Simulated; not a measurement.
# Al₂H (doublet): one geometry, many settings

What do other methods and options give for Al₂H (doublet) at this geometry, and how long do they take?

Program: an electronic-structure code, Gaussian basis. Level of theory: the settings change from run to run. These are calculated values, not measurements.

27 further runs of the same task are left out: 6 for a known fault of the program, 7 that didn't finish, 14 set aside as unsound or not needed.

**1. The geometry**

The geometry is a PBE0/def2-TZVP stationary point (not a proven minimum) of the parent state, kept for this charge and spin.

3 atoms, charge 0, spin multiplicity 2.

Atoms are counted from 1 here; the program's logs count them from 0.

Bond lengths: Al1–Al2 2.360 Å, Al1–H3 1.583 Å. Angles: Al2–Al1–H3 180.0°.

As a file:

```
Al    0.0000    0.0000    0.2591
Al    0.0000    0.0000   -2.1014
H     0.0000    0.0000    1.8423
```

**2. CASSCF(5,3)/6-31G**

File in.yaml:

```yaml
crystal:
  periodic: [false, false, false]
  atoms:
    - {symbol: Al, position_ang: [0.000000, 0.000000, 0.259056]}
    - {symbol: Al, position_ang: [0.000000, 0.000000, -2.101360]}
    - {symbol: H, position_ang: [0.000000, 0.000000, 1.842303]}
basis:
  gaussian: {orbitals: 6-31G}
magnetization: {spin_polarized: false, initial_magnetization: 1}
hamiltonian: {pseudopotentials: {relativity: scalar}}
correlation: {active_space: {window: {electrons: 5, orbitals: 3}}}
output: {forces: true}
```

The run is started by

```console
$ dft run in.yaml --threads 1 --pin off --events-out ev --progress --plain --max-ram 2393MiB
```

The log of the run:

```text
Functional definition: HF
  name "HF"
  cite "Fock, Z. Phys. 61, 126 (1930) doi:10.1007/BF01340294"
  parent pbe
  exchange = exact_x
  correlation = 0
308 factors; integrals over basis functions are off by at most 1.4e-4 eV
mean field evaluation 1: about -13198.9414 eV, gradient 6.7e0 eV
mean field evaluation 2: about -13198.9453 eV, gradient 6.7e0 eV
mean field evaluation 4: about -13199.3967 eV, gradient 8.1e-1 eV
mean field evaluation 8: about -13199.4196 eV, gradient 1.9e-3 eV
mean field evaluation 16: about -13199.4182 eV, gradient 3.2e-1 eV
mean field evaluation 32: about -13197.5272 eV, gradient 7.4e0 eV
mean field evaluation 64: about -13196.2256 eV, gradient 1.9e0 eV
mean field -13199.41960720 eV, -485.0697236765 hartree, gradient 1.7e-6 eV, S^2 0.750000; 10 other end points of the search recorded, 0 dependent functions left out
reference -13199.41960720 eV, -485.0697236765 hartree; 14, 13 occupied and 14, 15 virtual orbitals, 308 factors
state -13199.41960720 eV, -485.0697236765 hartree
the calculation of the forces begins
Total energy: -13199.41960720 eV, -485.0697236765 hartree
Relativity: scalar
Atom 0 at     0.000000     0.000000     0.259056 Å, force    -0.000000    -0.000000     2.616965 eV/Å
Atom 1 at     0.000000     0.000000    -2.101360 Å, force     0.000000    -0.000000    -3.055154 eV/Å
Atom 2 at     0.000000     0.000000     1.842303 Å, force     0.000000     0.000000     0.438189 eV/Å
Dipole moment:     0.000000     0.000000     0.230950 e Å
```

Run time: 1.8 s. Hardware: 1 thread of Arm Neoverse V1, shared host.

From the report: 3 determinants; active occupations 2.00, 2.00, 1.00. With so small a space the active step adds no correlation: the energy is the mean field's.

**3. CASCI(1,5)/STO-3G**

File in.yaml:

```yaml
crystal:
  periodic: [false, false, false]
  atoms:
    - {symbol: Al, position_ang: [0.000000, 0.000000, 0.259056]}
    - {symbol: Al, position_ang: [0.000000, 0.000000, -2.101360]}
    - {symbol: H, position_ang: [0.000000, 0.000000, 1.842303]}
basis:
  gaussian: {orbitals: STO-3G}
magnetization: {spin_polarized: false, initial_magnetization: 1}
correlation: {active_space: {window: {electrons: 1, orbitals: 5}, fixed_orbitals: true}}
accuracy: high
```

The command is unchanged.

The log of the run:

```text
Functional definition: HF
  name "HF"
  cite "Fock, Z. Phys. 61, 126 (1930) doi:10.1007/BF01340294"
  parent pbe
  exchange = exact_x
  correlation = 0
317 factors; integrals over basis functions are off by at most 1.3e-8 eV
mean field evaluation 1: about -13016.7769 eV, gradient 1.0e1 eV
mean field evaluation 2: about -13016.7915 eV, gradient 1.0e1 eV
mean field evaluation 4: about -13017.5518 eV, gradient 1.4e0 eV
mean field evaluation 8: about -13017.6235 eV, gradient 1.0e-2 eV
mean field evaluation 16: about -13017.6213 eV, gradient 2.2e-2 eV
mean field -13017.62162220 eV, -478.3887709550 hartree, gradient 7.6e-8 eV, S^2 0.750000; 2 other end points of the search recorded, 0 dependent functions left out
reference -13017.62162220 eV, -478.3887709550 hartree; 14, 13 occupied and 5, 6 virtual orbitals, 317 factors
state -13017.62162220 eV, -478.3887709550 hartree
Total energy: -13017.62162220 eV, -478.3887709550 hartree
```

Wall time 0.15 s (1 thread of Arm Neoverse V1, shared host).

From the report: 2 determinants; active occupations 1.00, 0.00, 0.00, 0.00, 0.00. With so small a space the active step adds no correlation: the energy is the mean field's.

**4. CCSDT/cc-pVDZ**

File in.yaml:

```yaml
crystal:
  periodic: [false, false, false]
  atoms:
    - {symbol: Al, position_ang: [0.000000, 0.000000, 0.259056]}
    - {symbol: Al, position_ang: [0.000000, 0.000000, -2.101360]}
    - {symbol: H, position_ang: [0.000000, 0.000000, 1.842303]}
basis:
  gaussian: {orbitals: cc-pVDZ}
magnetization: {spin_polarized: true, initial_magnetization: 1}
hamiltonian: {xc: {name: B3LYP}}
correlation: {method: ccsdt, electrons: outside_noble_gas}
scf: {omitted_lower_state_checks: [cluster_reference]}
```

The command is unchanged.

The log of the run (excerpt; [...] marks lines left out):

```text
Functional definition: B3LYP
  name "B3LYP"
  cite "Stephens, Devlin, Chabalowski & Frisch, J. Phys. Chem. 98, 11623 (1994) doi:10.1021/j100096a001"
  cite "Becke, Phys. Rev. A 38, 3098 (1988) doi:10.1103/PhysRevA.38.3098"
  cite "Lee, Yang & Parr, Phys. Rev. B 37, 785 (1988) doi:10.1103/PhysRevB.37.785"
  cite "Vosko, Wilk & Nusair, Can. J. Phys. 58, 1200 (1980) doi:10.1139/p80-159"
[...]
743 factors; integrals over basis functions are off by at most 1.2e-7 eV
[...]
mean field -13208.42267764 eV, -485.4005804128 hartree, gradient 2.8e-6 eV, S^2 0.877184; 10 other end points of the search recorded, 0 dependent functions left out
10 core orbitals not correlated: weight in the atoms' cores, before any rotation towards them, 1.000 or more for the frozen orbitals, at most 0.000 for the correlated occupied ones
reference -13179.09992745 eV, -484.3229892191 hartree; 4, 3 occupied and 27, 28 virtual orbitals, 743 factors
second order -2.66259705 eV of doubles, -0.12936633 eV of singles
cycle   1  -3.32624775 eV  change   -5.4e-1 eV  update   8.2e-2
[...]
cycle  36  -3.75222121 eV  change   -2.8e-7 eV  update   5.8e-7
Total energy: -13182.85214866 eV, -484.4608808050 hartree
Checks for a lower state left out: cluster_reference
```

Wall time 15 s (1 thread of Arm Neoverse V1, shared host).

From the report: ⟨S²⟩ of the determinant 0.877 (pure doublet: 0.75); correlation -3.7522 eV; T1 0.058; largest double amplitude 0.11. The orbitals are Kohn-Sham ones, so correlation energy and T1 don't compare with those on Hartree-Fock orbitals.

**5. CCSDT(Q) on ROHF/STO-3G**

File in.yaml:

```yaml
crystal:
  periodic: [false, false, false]
  atoms:
    - {symbol: Al, position_ang: [0.000000, 0.000000, 0.259056]}
    - {symbol: Al, position_ang: [0.000000, 0.000000, -2.101360]}
    - {symbol: H, position_ang: [0.000000, 0.000000, 1.842303]}
basis:
  gaussian: {orbitals: STO-3G}
magnetization: {spin_polarized: false, initial_magnetization: 1}
correlation: {method: ccsdt_q, electrons: all}
```

The command is unchanged.

The log of the run (excerpt; [...] marks lines left out):

```text
Functional definition: HF
  name "HF"
  cite "Fock, Z. Phys. 61, 126 (1930) doi:10.1007/BF01340294"
  parent pbe
[...]
304 factors; integrals over basis functions are off by at most 2.7e-8 eV
[...]
mean field -13017.62162220 eV, -478.3887709549 hartree, gradient 1.5e-6 eV, S^2 0.750000; 3 other end points of the search recorded, 0 dependent functions left out
[...]
reference -13017.62162220 eV, -478.3887709549 hartree; 14, 13 occupied and 5, 6 virtual orbitals, 304 factors
second order -1.72135318 eV of doubles, -0.01473961 eV of singles
cycle   1  -2.14140184 eV  change   -4.0e-1 eV  update   7.9e-2
[...]
cycle  14  -2.53892762 eV  change    3.4e-7 eV  update   2.4e-6
perturbative correction -0.00343067 eV, -0.0001260748 hartree
Total energy: -13020.16398049 eV, -478.4822008990 hartree
```

It took 18 s on 1 thread of Arm Neoverse V1, shared host; peak memory 0.7 GiB.

From the report: correlation -2.5424 eV; T1 0.014; largest double amplitude 0.12.

**6. BCCD on UHF/cc-pVDZ**

File in.yaml:

```yaml
crystal:
  periodic: [false, false, false]
  atoms:
    - {symbol: Al, position_ang: [0.000000, 0.000000, 0.259056]}
    - {symbol: Al, position_ang: [0.000000, 0.000000, -2.101360]}
    - {symbol: H, position_ang: [0.000000, 0.000000, 1.842303]}
basis:
  gaussian: {orbitals: cc-pVDZ}
magnetization: {spin_polarized: true, initial_magnetization: 1}
correlation: {method: bccd, electrons: outside_noble_gas}
scf: {lower_state_search: light}
output: {forces: true}
```

The command is unchanged.

The log of the run (excerpt; [...] marks lines left out):

```text
Functional definition: HF
  name "HF"
  cite "Fock, Z. Phys. 61, 126 (1930) doi:10.1007/BF01340294"
  parent pbe
[...]
406 factors; integrals over basis functions are off by at most 1.0e-3 eV
[...]
mean field -13179.53853500 eV, -484.3391077491 hartree, gradient 3.0e-6 eV, S^2 1.440797; 18 other end points of the search recorded, 0 dependent functions left out
determinant -13179.53853500 eV, -484.3391077491 hartree, with singles and doubles -13182.71228614 eV, -484.4557409525 hartree
determinant -13178.97536322 eV, -484.3184115681 hartree, with singles and doubles -13182.10795961 eV, -484.4335323619 hartree
determinant -13178.92278426 eV, -484.3164793269 hartree, with singles and doubles -13182.06445707 eV, -484.4319336732 hartree
10 core orbitals not correlated: weight in the atoms' cores, before any rotation towards them, 1.000 or more for the frozen orbitals, at most 0.000 for the correlated occupied ones
reference -13179.53853500 eV, -484.3391077491 hartree; 4, 3 occupied and 27, 28 virtual orbitals, 406 factors
second order -2.22659160 eV of doubles, -0.00000000 eV of singles
cycle   1  -3.21345951 eV  change   -4.0e-2 eV  update   2.2e-2
[...]
cycle  27  -3.24578189 eV  change   -2.6e-7 eV  update   3.8e-7
[...]
Total energy: -13182.78431688 eV, -484.4583880334 hartree
Atom 0 at     0.000000     0.000000     0.259056 Å, force    -0.000064     0.000000     2.378785 eV/Å
Atom 1 at     0.000000     0.000000    -2.101360 Å, force     0.000026     0.000000    -2.792534 eV/Å
Atom 2 at     0.000000     0.000000     1.842303 Å, force     0.000038     0.000000     0.413749 eV/Å
Dipole moment:     0.000006    -0.000000     0.233105 e Å
```

It took 8 s on 1 thread of Arm Neoverse V1, shared host.

From the report: ⟨S²⟩ of the determinant 1.441 (pure doublet: 0.75); correlation -3.2458 eV; largest double amplitude 0.09. The determinant is far from a pure spin state, so its energy mixes those of several spin states (harmless only where they are near-degenerate, as at dissociation).

**7. CCSDT(Q)/B on UHF/def2-mTZVP**

File in.yaml:

```yaml
crystal:
  periodic: [false, false, false]
  atoms:
    - {symbol: Al, position_ang: [0.000000, 0.000000, 0.259056]}
    - {symbol: Al, position_ang: [0.000000, 0.000000, -2.101360]}
    - {symbol: H, position_ang: [0.000000, 0.000000, 1.842303]}
basis:
  gaussian: {orbitals: def2-mTZVP}
magnetization: {spin_polarized: true, initial_magnetization: 1}
correlation: {method: ccsdt_q_b, electrons: outside_noble_gas}
```

Same command.

The log of the run (excerpt; [...] marks lines left out):

```text
Functional definition: HF
  name "HF"
  cite "Fock, Z. Phys. 61, 126 (1930) doi:10.1007/BF01340294"
  parent pbe
[...]
696 factors; integrals over basis functions are off by at most 1.7e-7 eV
[...]
mean field -13179.35462486 eV, -484.3323491760 hartree, gradient 1.6e-6 eV, S^2 1.368793; 23 other end points of the search recorded, 0 dependent functions left out
determinant -13179.35462486 eV, -484.3323491760 hartree, with singles and doubles -13181.97841528 eV, -484.4287716955 hartree
determinant -13178.74197501 eV, -484.3098347094 hartree, with singles and doubles -13181.35381829 eV, -484.4058181798 hartree
determinant -13178.67122809 eV, -484.3072348081 hartree, with singles and doubles -13181.33416896 eV, -484.4050960802 hartree
determinant -13178.25551131 eV, -484.2919574982 hartree, with singles and doubles -13180.85057246 eV, -484.3873242364 hartree
[...]
determinant -13176.32842917 eV, -484.2211385358 hartree, with singles and doubles -13179.22798033 eV, -484.3276950755 hartree
determinant -13175.89209918 eV, -484.2051037043 hartree, with singles and doubles -13179.00735028 eV, -484.3195870709 hartree
determinant -13179.19093358 eV, -484.3263336325 hartree, with singles and doubles -13182.05752004 eV, -484.4316787420 hartree
10 core orbitals not correlated: weight in the atoms' cores, before any rotation towards them, 1.000 or more for the frozen orbitals, at most 0.000 for the correlated occupied ones
reference -13179.35462486 eV, -484.3323491760 hartree; 4, 3 occupied and 33, 34 virtual orbitals, 696 factors
second order -1.82376705 eV of doubles, -0.00000000 eV of singles
cycle   1  -2.26121651 eV  change   -4.4e-1 eV  update   8.4e-2
[...]
cycle   2  -2.80802925 eV  change    2.7e-8 eV  update   1.8e-7
perturbative correction -0.00626118 eV, -0.0002300942 hartree
Total energy: -13182.16891529 eV, -484.4357724417 hartree
```

Wall time 39 s (1 thread of Arm Neoverse V1, shared host).

From the report: ⟨S²⟩ of the determinant 1.369 (pure doublet: 0.75); correlation -2.8143 eV; T1 0.135; largest double amplitude 0.13. The determinant is far from a pure spin state, so its energy mixes those of several spin states (harmless only where they are near-degenerate, as at dissociation).

**8. The runs in one table**

| level | correlated | functions | energy (eV) | time |
| --- | --- | --- | --- | --- |
| CASSCF(5,3)/6-31G (relativity set) |  | 28 | -13199.4196 | 1.8 s |
| CASCI(1,5)/STO-3G |  | 19 | -13017.6216 | 0.15 s |
| CCSDT/cc-pVDZ (on B3LYP orbitals) | outside noble gas | 41 | -13182.8521 | 15 s |
| CCSDT(Q) on ROHF/STO-3G | all | 19 | -13020.1640 | 18 s |
| BCCD on UHF/cc-pVDZ | outside noble gas | 41 | -13182.7843 | 8 s |
| CCSDT(Q)/B on UHF/def2-mTZVP | outside noble gas | 47 | -13182.1689 | 39 s |

**9. Outcome**

```
quantity                               value
    runs                                   6
quickest           CASCI(1,5)/STO-3G, 0.15 s
 slowest  CCSDT(Q)/B on UHF/def2-mTZVP, 39 s
```

What this shows: Total energies in different bases, with other cores or another treatment of relativity can't be set against each other. CCSDT(Q)/B on UHF/def2-mTZVP took 260 times as long as CASCI(1,5)/STO-3G; the jobs differ in more than the method.
